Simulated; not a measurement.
# CH₃FS: single points with varied inputs

How do the results and run time of CH₃FS respond when the settings are drawn wide?

The runs use an electronic-structure code, Gaussian basis; the settings change from run to run.

### 1 The relaxed structure

The structure was relaxed beforehand with PBE0-D4 in a triple-zeta def2 set.

SMILES `FCS`, 6 atoms, charge 0, spin multiplicity 1.

Atoms are counted from 1 here; the program's logs count them from 0.

Bond lengths: F1–C2 1.375 Å, C2–S3 1.789 Å, C2–H4 1.090 Å, C2–H5 1.092 Å, S3–H6 1.343 Å. Angles: F1–C2–S3 113.1°, F1–C2–H4 108.1°, F1–C2–H5 108.5°, S3–C2–H4 110.8°, S3–C2–H5 106.3°, H4–C2–H5 110.1°, C2–S3–H6 96.6°.

### 2 r2SCAN/def2-TZVPP

Options: charge +1, multiplicity 2.

Input file in.yaml:

```yaml
crystal:
  periodic: [false, false, false]
  atoms:
    - {symbol: F, position_ang: [0.652125, 0.095509, -1.389599]}
    - {symbol: C, position_ang: [-0.015566, -0.390813, -0.290691]}
    - {symbol: S, position_ang: [-0.793419, 0.893189, 0.681652]}
    - {symbol: H, position_ang: [0.693363, -0.957253, 0.313682]}
    - {symbol: H, position_ang: [-0.820457, -1.043541, -0.634955]}
    - {symbol: H, position_ang: [0.325952, 1.338909, 1.273811]}
basis:
  gaussian: {orbitals: def2-TZVPP}
total_charge: 1
magnetization: {spin_polarized: true, initial_magnetization: 1}
hamiltonian: {xc: {name: r2SCAN}}
```

Command:

```bash
dft run in.yaml --threads 2 --pin off --events-out ev --progress --plain --max-ram 4352MiB
```

What it wrote:

```text
Functional definition: r2SCAN
  name "r2SCAN"
  cite "Furness, Kaplan, Ning, Perdew & Sun, J. Phys. Chem. Lett. 11, 8208 (2020) doi:10.1021/acs.jpclett.0c02405"
  cite "Furness, Kaplan, Ning, Perdew & Sun, J. Phys. Chem. Lett. 11, 9248 (2020) doi:10.1021/acs.jpclett.0c03077"
  parent r2scan
  parameter k0 = 0.174
  parameter k1 = 0.065
  parameter a1 = 4.9479
  exchange = r2scan_x(k0 = k0, k1 = k1, a1 = a1)
  correlation = r2scan_c
797 factors; their error is unknown
mean field evaluation 1: about -14615.2772 eV, gradient 5.6e1 eV
mean field evaluation 2: about -14432.3565 eV, gradient 1.7e2 eV
mean field evaluation 4: about -14626.0104 eV, gradient 1.9e1 eV
mean field evaluation 8: about -14627.3150 eV, gradient 1.4e-1 eV
mean field evaluation 16: about -14627.2972 eV, gradient 4.0e-3 eV
mean field -14627.29718427 eV, -537.5432567837 hartree, gradient 4.8e-5 eV, S^2 0.758426; 1 other end points of the search recorded, 0 dependent functions left out
reference -14627.29719389 eV, -537.5432571372 hartree; 17, 16 occupied and 129, 130 virtual orbitals, 797 factors
Total energy: -14627.29719389 eV, -537.5432571372 hartree
```

Wall time 5 s (2 threads of Arm Neoverse V1, shared host).

⟨S²⟩ 0.758.

### 3 B3LYP5/aug-pcseg-2

Set apart from the defaults: high accuracy.

Changes to in.yaml since step 2:

```diff
@@ -10,5 +10,4 @@
 basis:
-  gaussian: {orbitals: def2-TZVPP}
-total_charge: 1
-magnetization: {spin_polarized: true, initial_magnetization: 1}
-hamiltonian: {xc: {name: r2SCAN}}
+  gaussian: {orbitals: aug-pcseg-2}
+hamiltonian: {xc: {name: B3LYP5}}
+accuracy: high
```

Launched as before.

What it wrote:

```text
Functional definition: B3LYP5
  name "B3LYP5"
  cite "Stephens, Devlin, Chabalowski & Frisch, J. Phys. Chem. 98, 11623 (1994) doi:10.1021/j100096a001"
  cite "Becke, Phys. Rev. A 38, 3098 (1988) doi:10.1103/PhysRevA.38.3098"
  cite "Lee, Yang & Parr, Phys. Rev. B 37, 785 (1988) doi:10.1103/PhysRevB.37.785"
  cite "Vosko, Wilk & Nusair, Can. J. Phys. 58, 1200 (1980) doi:10.1139/p80-159"
  parameter a0 = 0.2
  parameter ax = 0.72
  parameter ac = 0.81
  exchange = (1 - a0 - ax)*slater_x + ax*b88_x + a0*exact_x
  correlation = (1 - ac)*vwn5_c + ac*lyp_c
3275 factors; integrals over basis functions are off by at most 3.7e-9 eV
mean field evaluation 1: about -14634.4757 eV, gradient 3.6e1 eV
mean field evaluation 2: about -14632.7352 eV, gradient 4.6e1 eV
mean field evaluation 4: about -14637.1687 eV, gradient 2.1e0 eV
mean field evaluation 8: about -14637.2771 eV, gradient 1.9e-1 eV
mean field evaluation 16: about -14637.2772 eV, gradient 2.9e-5 eV
mean field -14637.27720308 eV, -537.9100157104 hartree, gradient 3.1e-8 eV, S^2 0.000000; 0 other end points of the search recorded, 0 dependent functions left out
reference -14637.27724376 eV, -537.9100172051 hartree; 17, 17 occupied and 194, 194 virtual orbitals, 3275 factors
Total energy: -14637.27724376 eV, -537.9100172051 hartree
```

Wall time 18 s (2 threads of Arm Neoverse V1, shared host); peak memory 1.1 GiB.

### 4 r2SCAN/def2-mTZVPP

Options: multiplicity 3, atoms shaken by 0.15 Å, high accuracy.

Input file in.yaml:

```yaml
crystal:
  periodic: [false, false, false]
  atoms:
    - {symbol: F, position_ang: [0.611242, 0.098615, -1.122743]}
    - {symbol: C, position_ang: [0.036781, -0.657317, -0.346427]}
    - {symbol: S, position_ang: [-0.664732, 1.079926, 0.577203]}
    - {symbol: H, position_ang: [0.703397, -1.048776, 0.217817]}
    - {symbol: H, position_ang: [-0.738451, -1.291390, -0.624514]}
    - {symbol: H, position_ang: [0.287860, 1.160358, 1.345666]}
basis:
  gaussian: {orbitals: def2-mTZVPP}
magnetization: {spin_polarized: true, initial_magnetization: 2}
hamiltonian: {xc: {name: r2SCAN}}
accuracy: high
```

Same command.

What it wrote:

```text
Functional definition: r2SCAN
  name "r2SCAN"
  cite "Furness, Kaplan, Ning, Perdew & Sun, J. Phys. Chem. Lett. 11, 8208 (2020) doi:10.1021/acs.jpclett.0c02405"
  cite "Furness, Kaplan, Ning, Perdew & Sun, J. Phys. Chem. Lett. 11, 9248 (2020) doi:10.1021/acs.jpclett.0c03077"
  parent r2scan
  parameter k0 = 0.174
  parameter k1 = 0.065
  parameter a1 = 4.9479
  exchange = r2scan_x(k0 = k0, k1 = k1, a1 = a1)
  correlation = r2scan_c
1751 factors; integrals over basis functions are off by at most 4.0e-9 eV
mean field evaluation 1: about -14626.3943 eV, gradient 3.2e1 eV
mean field evaluation 2: about -14596.8140 eV, gradient 6.5e1 eV
mean field evaluation 4: about -14630.9113 eV, gradient 5.6e0 eV
mean field evaluation 8: about -14631.1108 eV, gradient 3.1e-1 eV
mean field evaluation 16: about -14631.1117 eV, gradient 6.9e-4 eV
mean field evaluation 32: about -14630.2029 eV, gradient 6.4e0 eV
mean field -14631.11172124 eV, -537.6834384319 hartree, gradient 5.1e-8 eV, S^2 2.010430; 3 other end points of the search recorded, 0 dependent functions left out
reference -14631.11172286 eV, -537.6834384915 hartree; 18, 16 occupied and 67, 69 virtual orbitals, 1751 factors
Total energy: -14631.11172286 eV, -537.6834384915 hartree
```

Run time: 9 s. Hardware: 2 threads of Arm Neoverse V1, shared host.

⟨S²⟩ 2.010.

### 5 rPW86-PBE/def2-mTZVPP

This run has a point charge of 1.00 e beside it, D3(BJ) dispersion, the search for lower states set to full.

Input file in.yaml:

```yaml
crystal:
  periodic: [false, false, false]
  atoms:
    - {symbol: F, position_ang: [0.652125, 0.095509, -1.389599]}
    - {symbol: C, position_ang: [-0.015566, -0.390813, -0.290691]}
    - {symbol: S, position_ang: [-0.793419, 0.893189, 0.681652]}
    - {symbol: H, position_ang: [0.693363, -0.957253, 0.313682]}
    - {symbol: H, position_ang: [-0.820457, -1.043541, -0.634955]}
    - {symbol: H, position_ang: [0.325952, 1.338909, 1.273811]}
basis:
  gaussian: {orbitals: def2-mTZVPP, point_charges: [{charge: 1.00, position_ang: [5.376, 0.327, -0.826]}]}
hamiltonian: {xc: {name: rPW86-PBE}, dispersion: d3bj}
scf: {lower_state_search: full}
output: {forces: true}
```

Launched as before.

What it wrote:

```text
Functional definition: rPW86-PBE
  name "rPW86-PBE"
  cite "Murray, Lee & Langreth, J. Chem. Theory Comput. 5, 2754 (2009) doi:10.1021/ct900365q"
  cite "Perdew, Burke & Ernzerhof, Phys. Rev. Lett. 77, 3865 (1996) doi:10.1103/PhysRevLett.77.3865"
  parent pbe
  exchange = rpw86_x
  correlation = pbe_c
758 factors; their error is unknown
mean field evaluation 1: about -14652.6658 eV, gradient 4.1e1 eV
mean field evaluation 2: about -14646.7885 eV, gradient 6.8e1 eV
mean field evaluation 4: about -14656.1710 eV, gradient 4.0e0 eV
mean field evaluation 8: about -14656.1744 eV, gradient 1.6e-1 eV
mean field evaluation 16: about -14652.6406 eV, gradient 4.1e1 eV
mean field -14656.17449168 eV, -538.6044782574 hartree, gradient 2.5e-5 eV, S^2 0.000000; 0 other end points of the search recorded, 0 dependent functions left out
the calculation of the forces begins
reference -14656.17456443 eV, -538.6044809308 hartree; 17, 17 occupied and 68, 68 virtual orbitals, 758 factors
Total energy: -14656.25999097 eV, -538.6076202983 hartree
Atom 0 at     0.652125     0.095509    -1.389599 Å, force     0.924811     0.487697    -1.241336 eV/Å
Atom 1 at    -0.015566    -0.390813    -0.290691 Å, force    -0.539654    -0.746341     0.785985 eV/Å
Atom 2 at    -0.793419     0.893189     0.681652 Å, force    -0.641427     0.407453     0.242159 eV/Å
Atom 3 at     0.693363    -0.957253     0.313682 Å, force     0.110105    -0.155315     0.106875 eV/Å
Atom 4 at    -0.820457    -1.043541    -0.634955 Å, force    -0.098810    -0.119103    -0.044749 eV/Å
Atom 5 at     0.325952     1.338909     1.273811 Å, force     0.283588     0.114965     0.194878 eV/Å
Dipole moment:    -0.079150    -0.192661     0.271513 e Å
```

Wall time 2.1 s (2 threads of Arm Neoverse V1, shared host).

Largest force 1.623 eV/Å, dipole 1.64 D.

### 6 LC-wPBE/6-31G

Changes to in.yaml since step 5:

```diff
@@ -10,5 +10,3 @@
 basis:
-  gaussian: {orbitals: def2-mTZVPP, point_charges: [{charge: 1.00, position_ang: [5.376, 0.327, -0.826]}]}
-hamiltonian: {xc: {name: rPW86-PBE}, dispersion: d3bj}
-scf: {lower_state_search: full}
-output: {forces: true}
+  gaussian: {orbitals: 6-31G}
+hamiltonian: {xc: {name: LC-wPBE}}
```

Launched as before.

What it wrote:

```text
Functional definition: LC-wPBE
  name "LC-wPBE"
  cite "Vydrov & Scuseria, J. Chem. Phys. 125, 234109 (2006) doi:10.1063/1.2409292"
  cite "Heyd & Scuseria, J. Chem. Phys. 120, 7274 (2004) doi:10.1063/1.1668634"
  cite "Ernzerhof & Perdew, J. Chem. Phys. 109, 3313 (1998) doi:10.1063/1.476928"
  cite "Perdew, Burke & Ernzerhof, Phys. Rev. Lett. 77, 3865 (1996) doi:10.1103/PhysRevLett.77.3865"
  parent pbe
  parameter omega = 0.4/bohr
  exchange = pbe_x_sr(omega) + exact_x_lr(omega)
  correlation = pbe_c
438 factors; integrals over basis functions are off by at most 2.6e-4 eV
208 factors; integrals over basis functions are off by at most 1.2e-5 eV
mean field evaluation 1: about -14628.8096 eV, gradient 2.3e1 eV
mean field evaluation 2: about -14629.2626 eV, gradient 2.2e1 eV
mean field evaluation 4: about -14629.9677 eV, gradient 5.4e-1 eV
mean field evaluation 8: about -14629.9540 eV, gradient 4.5e-2 eV
mean field evaluation 16: about -14629.9540 eV, gradient 1.3e-5 eV
mean field -14629.95403958 eV, -537.6408944157 hartree, gradient 1.3e-5 eV, S^2 0.000000; 0 other end points of the search recorded, 0 dependent functions left out
reference -14629.95403959 eV, -537.6408944158 hartree; 17, 17 occupied and 20, 20 virtual orbitals, 438 factors
Total energy: -14629.95403959 eV, -537.6408944158 hartree
```

It took 0.6 s on 2 threads of Arm Neoverse V1, shared host.

### 7 PBEsol/def2-TZVP

Options: charge -1, multiplicity 2, high accuracy.

Changes to in.yaml since step 6:

```diff
@@ -10,3 +10,6 @@
 basis:
-  gaussian: {orbitals: 6-31G}
-hamiltonian: {xc: {name: LC-wPBE}}
+  gaussian: {orbitals: def2-TZVP}
+total_charge: -1
+magnetization: {spin_polarized: true, initial_magnetization: 1}
+hamiltonian: {xc: {name: PBEsol}}
+accuracy: high
```

Launched as before.

What it wrote:

```text
Functional definition: PBEsol
  name "PBEsol"
  cite "Perdew et al., Phys. Rev. Lett. 100, 136406 (2008) doi:10.1103/PhysRevLett.100.136406"
  cite "Perdew, Burke & Ernzerhof, Phys. Rev. Lett. 77, 3865 (1996) doi:10.1103/PhysRevLett.77.3865"
  parent pbesol
  exchange = pbesol_x
  correlation = pbesol_c
2066 factors; integrals over basis functions are off by at most 4.1e-9 eV
mean field evaluation 1: about -14595.1146 eV, gradient 3.4e1 eV
mean field evaluation 2: about -14587.5939 eV, gradient 6.3e1 eV
mean field evaluation 4: about -14599.2030 eV, gradient 5.0e0 eV
mean field evaluation 8: about -14599.3311 eV, gradient 7.5e-2 eV
mean field evaluation 16: about -14599.3312 eV, gradient 6.0e-5 eV
mean field evaluation 32: about -14598.4923 eV, gradient 1.3e0 eV
mean field -14599.33116329 eV, -536.5155244687 hartree, gradient 7.5e-8 eV, S^2 0.751438; 2 other end points of the search recorded, 0 dependent functions left out
reference -14599.33116604 eV, -536.5155245698 hartree; 18, 17 occupied and 99, 100 virtual orbitals, 2066 factors
Total energy: -14599.33116604 eV, -536.5155245698 hartree
```

Wall time 7 s (2 threads of Arm Neoverse V1, shared host).

⟨S²⟩ 0.751.

### 8 LC-wPBE/def2-SVPD

Changes to in.yaml since step 7:

```diff
@@ -10,6 +10,3 @@
 basis:
-  gaussian: {orbitals: def2-TZVP}
-total_charge: -1
-magnetization: {spin_polarized: true, initial_magnetization: 1}
-hamiltonian: {xc: {name: PBEsol}}
-accuracy: high
+  gaussian: {orbitals: def2-SVPD}
+hamiltonian: {xc: {name: LC-wPBE}}
```

Same command.

What it wrote:

```text
Functional definition: LC-wPBE
  name "LC-wPBE"
  cite "Vydrov & Scuseria, J. Chem. Phys. 125, 234109 (2006) doi:10.1063/1.2409292"
  cite "Heyd & Scuseria, J. Chem. Phys. 120, 7274 (2004) doi:10.1063/1.1668634"
  cite "Ernzerhof & Perdew, J. Chem. Phys. 109, 3313 (1998) doi:10.1063/1.476928"
  cite "Perdew, Burke & Ernzerhof, Phys. Rev. Lett. 77, 3865 (1996) doi:10.1103/PhysRevLett.77.3865"
  parent pbe
  parameter omega = 0.4/bohr
  exchange = pbe_x_sr(omega) + exact_x_lr(omega)
  correlation = pbe_c
816 factors; their error is unknown
394 factors; integrals over basis functions are off by at most 3.2e-5 eV
mean field evaluation 1: about -14625.7731 eV, gradient 2.4e1 eV
mean field evaluation 2: about -14626.1059 eV, gradient 2.4e1 eV
mean field evaluation 4: about -14626.8916 eV, gradient 6.5e-1 eV
mean field evaluation 8: about -14626.8624 eV, gradient 1.3e-1 eV
mean field evaluation 16: about -14626.8624 eV, gradient 3.2e-5 eV
mean field -14626.86243178 eV, -537.5272799245 hartree, gradient 3.2e-5 eV, S^2 0.000000; 0 other end points of the search recorded, 0 dependent functions left out
reference -14626.86243179 eV, -537.5272799248 hartree; 17, 17 occupied and 77, 77 virtual orbitals, 816 factors
Total energy: -14626.86243179 eV, -537.5272799248 hartree
```

Run time: 1.1 s. Hardware: 2 threads of Arm Neoverse V1, shared host.

### 9 B2GP-PLYP/aug-pcseg-2

This run has the search for lower states set to light.

Changes to in.yaml since step 8:

```diff
@@ -10,3 +10,4 @@
 basis:
-  gaussian: {orbitals: def2-SVPD}
-hamiltonian: {xc: {name: LC-wPBE}}
+  gaussian: {orbitals: aug-pcseg-2}
+hamiltonian: {xc: {name: B2GP-PLYP}}
+scf: {lower_state_search: light}
```

Same command.

What it wrote:

```text
Functional definition: B2GP-PLYP
  name "B2GP-PLYP"
  cite "Karton, Tarnopolsky, Lamère, Schatz & Martin, J. Phys. Chem. A 112, 12868 (2008) doi:10.1021/jp801805p"
  cite "Becke, Phys. Rev. A 38, 3098 (1988) doi:10.1103/PhysRevA.38.3098"
  cite "Lee, Yang & Parr, Phys. Rev. B 37, 785 (1988) doi:10.1103/PhysRevB.37.785"
  parameter a = 0.65
  parameter c = 0.36
  exchange = (1 - a)*b88_x + a*exact_x
  correlation = (1 - c)*lyp_c + c*(mp2_os + mp2_ss)
1316 factors; integrals over basis functions are off by at most 8.5e-4 eV
mean field evaluation 1: about -14624.1337 eV, gradient 2.4e1 eV
mean field evaluation 2: about -14624.2390 eV, gradient 2.4e1 eV
mean field evaluation 4: about -14625.4243 eV, gradient 2.5e0 eV
mean field evaluation 8: about -14625.4408 eV, gradient 6.6e-2 eV
mean field evaluation 16: about -14625.4408 eV, gradient 2.7e-5 eV
mean field -14625.44083078 eV, -537.4750370515 hartree, gradient 7.8e-6 eV, S^2 0.000000; 0 other end points of the search recorded, 0 dependent functions left out
7 core orbitals not correlated: weight in the atoms' cores, before any rotation towards them, 1.000 or more for the frozen orbitals, at most 0.000 for the correlated occupied ones
reference -14625.44095471 eV, -537.4750416056 hartree; 10, 10 occupied and 194, 194 virtual orbitals, 1316 factors
second order -18.55362161 eV of doubles, -0.00000000 eV of singles
Total energy: -14632.12025849 eV, -537.7205014921 hartree
```

It took 6.5 s on 2 threads of Arm Neoverse V1, shared host; peak memory 0.5 GiB.

### 10 wPBEh/cc-pVTZ-DK

Changes to in.yaml since step 9:

```diff
@@ -10,4 +10,3 @@
 basis:
-  gaussian: {orbitals: aug-pcseg-2}
-hamiltonian: {xc: {name: B2GP-PLYP}}
-scf: {lower_state_search: light}
+  gaussian: {orbitals: cc-pVTZ-DK}
+hamiltonian: {xc: {name: wPBEh}}
```

The command is unchanged.

What it wrote:

```text
Functional definition: wPBEh
  name "wPBEh"
  cite "Heyd, Scuseria & Ernzerhof, J. Chem. Phys. 118, 8207 (2003) doi:10.1063/1.1564060"
  cite "Krukau, Vydrov, Izmaylov & Scuseria, J. Chem. Phys. 125, 224106 (2006) doi:10.1063/1.2404663"
  cite "Heyd & Scuseria, J. Chem. Phys. 120, 7274 (2004) doi:10.1063/1.1668634"
  cite "Ernzerhof & Perdew, J. Chem. Phys. 109, 3313 (1998) doi:10.1063/1.476928"
  cite "Perdew, Burke & Ernzerhof, Phys. Rev. Lett. 77, 3865 (1996) doi:10.1103/PhysRevLett.77.3865"
  parent pbe
  parameter a = 0.25
  parameter omega = 0.11/bohr
  exchange = wpbe_x - a*pbe_x_sr(omega) + a*exact_x_sr(omega)
  correlation = pbe_c
786 factors; their error is unknown
72 factors; integrals over basis functions are off by at most 5.8e-7 eV
mean field evaluation 1: about -14663.5943 eV, gradient 3.0e1 eV
mean field evaluation 2: about -14662.7834 eV, gradient 3.6e1 eV
mean field evaluation 4: about -14665.4055 eV, gradient 1.2e0 eV
mean field evaluation 8: about -14665.4073 eV, gradient 1.7e-2 eV
mean field evaluation 16: about -14665.4139 eV, gradient 4.6e-5 eV
mean field -14665.41387794 eV, -538.9440194399 hartree, gradient 4.6e-5 eV, S^2 0.000000; 0 other end points of the search recorded, 0 dependent functions left out
reference -14665.41390478 eV, -538.9440204263 hartree; 17, 17 occupied and 119, 119 virtual orbitals, 786 factors
Total energy: -14665.41390478 eV, -538.9440204263 hartree
Relativity: scalar
```

Run time: 1.8 s. Hardware: 2 threads of Arm Neoverse V1, shared host.

### 11 The runs in one table

| level | charge | multiplicity | geometry | functions | energy (eV) | time |
| --- | --- | --- | --- | --- | --- | --- |
| r2SCAN/def2-TZVPP | 1 | 2 | relaxed | 146 | -14627.297 | 5 s |
| B3LYP5/aug-pcseg-2 | 0 | 1 | relaxed | 211 | -14637.277 | 18 s |
| r2SCAN/def2-mTZVPP | 0 | 3 | shaken | 85 | -14631.112 | 9 s |
| rPW86-PBE/def2-mTZVPP | 0 | 1 | relaxed, point charge | 85 | -14656.260 | 2.1 s |
| LC-wPBE/6-31G | 0 | 1 | relaxed | 37 | -14629.954 | 0.6 s |
| PBEsol/def2-TZVP | -1 | 2 | relaxed | 117 | -14599.331 | 7 s |
| LC-wPBE/def2-SVPD | 0 | 1 | relaxed | 94 | -14626.862 | 1.1 s |
| B2GP-PLYP/aug-pcseg-2 | 0 | 1 | relaxed | 211 | -14632.120 | 6.5 s |
| wPBEh/cc-pVTZ-DK | 0 | 1 | relaxed | 136 | -14665.414 | 1.8 s |

### 12 Results

| quantity | value |
| --- | --- |
| runs | 9 |
| quickest | LC-wPBE/6-31G, 0.6 s |
| slowest | B3LYP5/aug-pcseg-2, 18 s |
| spread of total energies, same state and geometry | 38.6 eV |

In words: Run time spans a factor of 30, from LC-wPBE/6-31G to B3LYP5/aug-pcseg-2. The jobs differ in tasks and options as well as level. Total energies at one charge and spin differ by 39 eV between levels, so only differences within one level mean anything. Some of these runs are scalar-relativistic and others not, which shifts the totals of all-electron atoms past neon by eV; core potentials, where a basis has them, take the core out of the total altogether.
